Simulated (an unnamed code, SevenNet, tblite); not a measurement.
# Elastic constant C33 of 1T (CdI2-type) HfS₂: levels of theory against measurement

Reference value: 39.4 GPa (measured, temperature not stated, no zero-point or thermal correction; as tabulated in Björkman et al. (2012), arXiv:1206.3542).

```
level (code)         value (GPa)  cell (Å³/atom)  difference (%)
-------------------  -----------  --------------  --------------
GFN1-xTB (tblite)           32.5           22.98           -17.5
SevenNet-0                  8.01           24.91             -80
LDA (unnamed code)                44.9           20.74           +14.0
PBE (unnamed code)                1.96           26.42             -95
PBEsol (unnamed code)             17.9           22.15             -55
PBE-D3(BJ) (unnamed code)         43.1           21.65            +9.4
PBE-D4 (unnamed code)             34.2           22.13           -13.2
```

Leaving aside GFN1-xTB (doubt noted below): The reference's temperature isn't stated, so close values are not ranked against it. Off by more than 25 %, or 35 % on the side where a correction would as a rule narrow the miss (bounds picked here): SevenNet-0 (-80 %), PBE (-95 %), PBEsol (-55 %).

The measured value isn't corrected to a static lattice, so vibrations enter the comparison. A static lattice is as a rule stiffer than a warm one, by over a tenth in soft solids.  Density-functional levels without +SOC have no spin–orbit coupling. GFN1-xTB: the cell has another shape than the first-principles ones, perhaps another minimum in the same group. SevenNet-0: the potential was trained on PBE and PBE+U data without a dispersion term, and like PBE it gives a large cell and a soft C33. GFN1-xTB: the method was fitted mainly to molecules. GFN1-xTB: the run uses a supercell at the zone centre in place of a k mesh. LDA: LDA has no dispersion term either, though it tends to give short spacings of layers, chains or molecules. PBE, PBEsol: the cell comes from a level without a dispersion term, which matters for the spacing of layers, chains or molecules. PBE-D3(BJ), PBE-D4: the dispersion coefficients are held fixed in the derivatives. Each level is taken at its own relaxed cell. The unnamed code's density-functional and Hartree–Fock values are scalar-relativistic unless marked +SOC, with PAW data made under PBE.

Machine-learned potentials (SevenNet-0) are trained on DFT data: a solid inside that data is no test of them.

Differences are worked out from the printed values.

The unnamed code is a program for electronic structure.
